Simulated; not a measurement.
# BH2− (triplet): the correlation ladder at distance B1–H2 = 2.654 Å, 6-31++G**, part 2 of 2

Gaussian basis; 6-31++G**, core rule «outside noble gas», up to 1 orbitals frozen. The steps go on from the part before.

**11. CASSCF and MRCISD+Q, 6 electrons in 6 orbitals**

Contents of in.yaml:

```yaml
crystal:
  periodic: [false, false, false]
  atoms:
    - {symbol: B, position_ang: [0.000000, -0.130825, 0.102454]}
    - {symbol: H, position_ang: [0.000000, 1.012947, -2.292436]}
    - {symbol: H, position_ang: [0.000000, 0.390259, 1.193527]}
basis:
  gaussian: {orbitals: "6-31++G**"}
total_charge: -1
magnetization: {spin_polarized: false, initial_magnetization: 2}
correlation: {method: fic_mrcisd_q, electrons: outside_noble_gas, active_space: {window: {electrons: 6, orbitals: 6}, shells: [{species: B, l: s, shell: 2}, {species: B, l: p, shell: 2}, {species: H, l: s, shell: 1}]}}
```

Run with:

```
> dft run in.yaml --threads 1 --pin off --events-out ev --progress --plain --max-ram 2393MiB
```

Output, cut to the lines that bear on the results:

```text
Functional definition: HF
  name "HF"
  cite "Fock, Z. Phys. 61, 126 (1930) doi:10.1007/BF01340294"
  parent pbe
[...]
488 factors; integrals over basis functions are off by at most 2.0e-7 eV
[...]
mean field -697.12561521 eV, -25.6188938301 hartree, gradient 1.9e-6 eV, S^2 2.000000; 12 other end points of the search recorded, 0 dependent functions left out
reference -697.12561521 eV, -25.6188938301 hartree; 5, 3 occupied and 26, 28 virtual orbitals, 488 factors
state -698.24660509 eV, -25.6600894483 hartree
contracted CI cycle   1: correlation 0.00000000 eV, 0.0000000000 hartree, residual 9.64e0 eV
contracted CI cycle   2: correlation -1.45246666 eV, -0.0533771652 hartree, residual 2.24e0 eV
contracted CI cycle   3: correlation -1.55946433 eV, -0.0573092570 hartree, residual 6.72e-1 eV
contracted CI cycle   4: correlation -1.57262320 eV, -0.0577928366 hartree, residual 2.90e-1 eV
contracted CI cycle   5: correlation -1.57476369 eV, -0.0578714982 hartree, residual 1.21e-1 eV
contracted CI cycle   6: correlation -1.57509759 eV, -0.0578837686 hartree, residual 4.81e-2 eV
contracted CI cycle   7: correlation -1.57514979 eV, -0.0578856873 hartree, residual 1.97e-2 eV
contracted CI cycle   8: correlation -1.57515810 eV, -0.0578859923 hartree, residual 7.14e-3 eV
contracted CI cycle   9: correlation -1.57515920 eV, -0.0578860328 hartree, residual 2.61e-3 eV
contracted CI cycle  10: correlation -1.57515935 eV, -0.0578860385 hartree, residual 1.06e-3 eV
state -698.24660509 eV, -25.6600894483 hartree; corrected -699.90251008 eV, -25.7209428346 hartree
Total energy: -699.90251008 eV, -25.7209428346 hartree
Checks for a lower state left out: starts, orbital_swaps
```

It took 0.87 s on 1 thread of Arm Neoverse V2, shared host.

From the report: 200 determinants; active occupations 1.98, 1.87, 1.01, 1.00, 0.12, 0.02.

**12. CASSCF and MRCISD+Q(relaxed), 6 electrons in 6 orbitals**

Contents of in.yaml:

```yaml
crystal:
  periodic: [false, false, false]
  atoms:
    - {symbol: B, position_ang: [0.000000, -0.130825, 0.102454]}
    - {symbol: H, position_ang: [0.000000, 1.012947, -2.292436]}
    - {symbol: H, position_ang: [0.000000, 0.390259, 1.193527]}
basis:
  gaussian: {orbitals: "6-31++G**"}
total_charge: -1
magnetization: {spin_polarized: false, initial_magnetization: 2}
correlation: {method: fic_mrcisd_q_relaxed, electrons: outside_noble_gas, active_space: {window: {electrons: 6, orbitals: 6}, shells: [{species: B, l: s, shell: 2}, {species: B, l: p, shell: 2}, {species: H, l: s, shell: 1}]}}
```

The command is unchanged.

Output, cut to the lines that bear on the results:

```text
Functional definition: HF
  name "HF"
  cite "Fock, Z. Phys. 61, 126 (1930) doi:10.1007/BF01340294"
  parent pbe
[...]
488 factors; integrals over basis functions are off by at most 2.0e-7 eV
[...]
mean field -697.12561521 eV, -25.6188938301 hartree, gradient 1.9e-6 eV, S^2 2.000000; 12 other end points of the search recorded, 0 dependent functions left out
reference -697.12561521 eV, -25.6188938301 hartree; 5, 3 occupied and 26, 28 virtual orbitals, 488 factors
state -698.24660509 eV, -25.6600894483 hartree
contracted CI cycle   1: correlation -0.00000000 eV, -0.0000000000 hartree, residual 9.64e0 eV
contracted CI cycle   2: correlation -1.45246666 eV, -0.0533771652 hartree, residual 2.38e0 eV
contracted CI cycle   3: correlation -1.57989165 eV, -0.0580599472 hartree, residual 1.07e0 eV
contracted CI cycle   4: correlation -1.60719144 eV, -0.0590631960 hartree, residual 6.23e-1 eV
[...]
contracted CI cycle   8: correlation -1.62795969 eV, -0.0598264153 hartree, residual 8.67e-2 eV
contracted CI cycle   9: correlation -1.62817007 eV, -0.0598341465 hartree, residual 4.95e-2 eV
contracted CI cycle  10: correlation -1.62824072 eV, -0.0598367427 hartree, residual 3.10e-2 eV
contracted CI cycle  11: correlation -1.62826560 eV, -0.0598376573 hartree, residual 1.67e-2 eV
contracted CI cycle  12: correlation -1.62827258 eV, -0.0598379136 hartree, residual 1.01e-2 eV
contracted CI cycle  13: correlation -1.62827502 eV, -0.0598380032 hartree, residual 5.29e-3 eV
contracted CI cycle  14: correlation -1.62827577 eV, -0.0598380310 hartree, residual 2.70e-3 eV
contracted CI cycle  15: correlation -1.62827595 eV, -0.0598380376 hartree, residual 1.46e-3 eV
contracted CI cycle  16: correlation -1.62827600 eV, -0.0598380393 hartree, residual 7.12e-4 eV
state -698.24660509 eV, -25.6600894483 hartree; corrected -699.97050940 eV, -25.7234417634 hartree
Total energy: -699.97050940 eV, -25.7234417634 hartree
Checks for a lower state left out: starts, orbital_swaps
```

It took 1.1 s on 1 thread of Arm Neoverse V2, shared host.

From the report: 200 determinants; active occupations 1.98, 1.87, 1.01, 1.00, 0.12, 0.02.

**13. CASSCF and NEVPT2, 6 electrons in 6 orbitals**

Contents of in.yaml:

```yaml
crystal:
  periodic: [false, false, false]
  atoms:
    - {symbol: B, position_ang: [0.000000, -0.130825, 0.102454]}
    - {symbol: H, position_ang: [0.000000, 1.012947, -2.292436]}
    - {symbol: H, position_ang: [0.000000, 0.390259, 1.193527]}
basis:
  gaussian: {orbitals: "6-31++G**"}
total_charge: -1
magnetization: {spin_polarized: false, initial_magnetization: 2}
correlation: {method: sc_nevpt2, electrons: outside_noble_gas, active_space: {window: {electrons: 6, orbitals: 6}, shells: [{species: B, l: s, shell: 2}, {species: B, l: p, shell: 2}, {species: H, l: s, shell: 1}]}}
```

Same command.

Output, cut to the lines that bear on the results:

```text
Functional definition: HF
  name "HF"
  cite "Fock, Z. Phys. 61, 126 (1930) doi:10.1007/BF01340294"
  parent pbe
[...]
488 factors; integrals over basis functions are off by at most 2.0e-7 eV
[...]
mean field -697.12561521 eV, -25.6188938301 hartree, gradient 1.9e-6 eV, S^2 2.000000; 12 other end points of the search recorded, 0 dependent functions left out
reference -697.12561521 eV, -25.6188938301 hartree; 5, 3 occupied and 26, 28 virtual orbitals, 488 factors
state -698.24660509 eV, -25.6600894483 hartree
state -698.24660509 eV, -25.6600894483 hartree; corrected -699.37589071 eV, -25.7015899294 hartree
Total energy: -699.37589071 eV, -25.7015899294 hartree
Checks for a lower state left out: starts, orbital_swaps
```

It took 0.42 s on 1 thread of Arm Neoverse V2, shared host.

From the report: 200 determinants; active occupations 1.98, 1.87, 1.01, 1.00, 0.12, 0.02.

**14. Full CI**

Contents of in.yaml:

```yaml
crystal:
  periodic: [false, false, false]
  atoms:
    - {symbol: B, position_ang: [0.000000, -0.130825, 0.102454]}
    - {symbol: H, position_ang: [0.000000, 1.012947, -2.292436]}
    - {symbol: H, position_ang: [0.000000, 0.390259, 1.193527]}
basis:
  gaussian: {orbitals: "6-31++G**"}
total_charge: -1
magnetization: {spin_polarized: false, initial_magnetization: 2}
correlation: {method: fci, electrons: outside_noble_gas}
```

Launched as before.

Output, cut to the lines that bear on the results:

```text
Functional definition: HF
  name "HF"
  cite "Fock, Z. Phys. 61, 126 (1930) doi:10.1007/BF01340294"
  parent pbe
[...]
488 factors; integrals over basis functions are off by at most 2.0e-7 eV
[...]
mean field -697.12561521 eV, -25.6188938301 hartree, gradient 1.9e-6 eV, S^2 2.000000; 12 other end points of the search recorded, 0 dependent functions left out
[...]
determinant -697.12561521 eV, -25.6188938301 hartree, with singles and doubles -699.76461326 eV, -25.7158752197 hartree
determinant -696.73267624 eV, -25.6044535896 hartree, with singles and doubles -699.68904490 eV, -25.7130981339 hartree
determinant -696.65331932 eV, -25.6015372766 hartree, with singles and doubles -699.76638684 eV, -25.7159403978 hartree
determinant -696.49655327 eV, -25.5957762302 hartree, with singles and doubles -699.25728999 eV, -25.6972314335 hartree
[...]
determinant -696.73267624 eV, -25.6044535896 hartree, with singles and doubles -699.77714151 eV, -25.7163356245 hartree
determinant -696.65331932 eV, -25.6015372766 hartree, with singles and doubles -699.80672215 eV, -25.7174226929 hartree
determinant -696.49655327 eV, -25.5957762302 hartree, with singles and doubles -699.26446728 eV, -25.6974951939 hartree
unrestricted determinant -697.23527268 eV, -25.6229236680 hartree, S^2 2.5287
1 core orbitals not correlated: weight in the atoms' cores, before any rotation towards them, 1.000 or more for the frozen orbitals, at most 0.000 for the correlated occupied ones
reference -697.12561521 eV, -25.6188938301 hartree; 4, 2 occupied and 26, 28 virtual orbitals, 488 factors
state -699.97604926 eV, -25.7236453495 hartree
1 core orbitals not correlated: weight in the atoms' cores, before any rotation towards them, 1.000 or more for the frozen orbitals, at most 0.000 for the correlated occupied ones
state -699.97586030 eV, -25.7236384053 hartree
Total energy: -699.97604926 eV, -25.7236453495 hartree
```

It took 2.5 min on 1 thread of Arm Neoverse V2, shared host; peak memory 0.9 GiB.

From the report: 8,141,448 determinants, symmetry A''.

**15. How many determinants matter**

Natural occupations of the FCI state about the gap (report; correlated orbitals 1 to 10): 1.956, 1.816, 1.011, 0.974, 0.130, 0.028, 0.024, 0.020, 0.012, 0.009. The count of effectively unpaired electrons, Σ n²(2 − n)², is 2.18; a single determinant of this spin has 2.

**16. All levels against the top one**

The yardstick is full CI for this spin, exact in this basis with these frozen cores. Rows without a time come out of other runs: HF, MP2 and CCSD of CCSD(T), CCSDT of CCSDT(Q), CASSCF and MRCISD of the multireference runs.

Differences are taken before rounding.

```
                   method  energy from the lowest ROHF (kJ/mol)  from FCI (kJ/mol)     time
                      ROHF                                  0.0             +275.0         
                      UHF                                -10.6             +264.4   0.36 s
                     RMP2                               -179.7              +95.4         
                     UMP2                               -181.9              +93.1         
                     CISD                               -244.0              +31.0    0.6 s
                    RCCSD                               -255.1              +20.0         
                    UCCSD                               -259.0              +16.1         
                 RCCSD(T)                               -268.8               +6.3    2.1 s
                 UCCSD(T)                               -269.6               +5.4    2.6 s
                  BCCD(T)                               -268.8               +6.3    2.4 s
                   RCCSDT                               -274.4               +0.6         
                   UCCSDT                               -274.6               +0.4         
                RCCSDT(Q)                               -274.9               +0.1    8.5 s
                UCCSDT(Q)                               -275.2               -0.2    8.5 s
              CASSCF pair                                -67.2             +207.8         
              NEVPT2 pair                               -215.2              +59.8   0.42 s
              MRCISD pair                               -256.6              +18.4         
            MRCISD+Q pair                               -267.8               +7.2   0.72 s
           CASSCF valence                               -108.2             +166.9         
           NEVPT2 valence                               -217.1              +57.9   0.42 s
           MRCISD valence                               -260.2              +14.9         
         MRCISD+Q valence                               -267.9               +7.1   0.87 s
MRCISD+Q(relaxed) valence                               -274.5               +0.5    1.1 s
                      FCI                               -275.0                  0  2.5 min
```

Among the levels timed on like hardware and quicker than the yardstick, those that no quicker one beats, quickest first: UHF (0.36 s, +264.4 kJ/mol); NEVPT2 valence (0.42 s, +57.9 kJ/mol); CISD (0.6 s, +31.0 kJ/mol); MRCISD+Q pair (0.72 s, +7.2 kJ/mol); MRCISD+Q valence (0.87 s, +7.1 kJ/mol); MRCISD+Q(relaxed) valence (1.1 s, +0.5 kJ/mol); RCCSDT(Q) (8.5 s, +0.1 kJ/mol).

**17. Summary of results**

What follows sums up all 2 parts.

| quantity | value |
| --- | --- |
| FCI from the ROHF energy | -2.8506 eV |
| RMP2 from FCI | +95.4 kJ/mol |
| UMP2 from FCI | +93.1 kJ/mol |
| RCCSD from FCI | +20.0 kJ/mol |
| RCCSD(T) from FCI | +6.3 kJ/mol |
| UCCSD(T) from FCI | +5.4 kJ/mol |
| RCCSDT(Q) from FCI | +0.1 kJ/mol |
| UCCSDT(Q) from FCI | -0.2 kJ/mol |
| NEVPT2 pair from FCI | +59.8 kJ/mol |
| MRCISD+Q pair from FCI | +7.2 kJ/mol |
| NEVPT2 valence from FCI | +57.9 kJ/mol |
| levels within 1 kcal/mol (43 meV) | RCCSDT, UCCSDT, RCCSDT(Q), UCCSDT(Q), MRCISD+Q(relaxed) valence |
| T1 diagnostic | 0.089 |
| effectively unpaired electrons | 2.18 |

**Reading.** RCCSD(T) lands +6.3 kJ/mol from the yardstick (2.3 % of the correlation energy). Of the multireference levels listed MRCISD+Q(relaxed) valence comes nearest in total energy (+0.5 kJ/mol), which doesn't show that its space is the better one. These misses are within one basis, not against nature; the frozen cores of restricted and unrestricted runs differ, which can shift their rows.

Levels on UHF freeze UHF's core orbitals, full CI those of ROHF, so the U rows can settle a little off it for that reason alone.

With open shells the CI space here admits some triples and quadruples, so it is larger than plain CISD.

For cost: RCCSDT(Q) gets within 0.1 kJ/mol in 8.5 s, where FCI took 2.5 min; the quickest level in the cost chart, UHF, takes 0.36 s and misses by 264.4 kJ/mol.
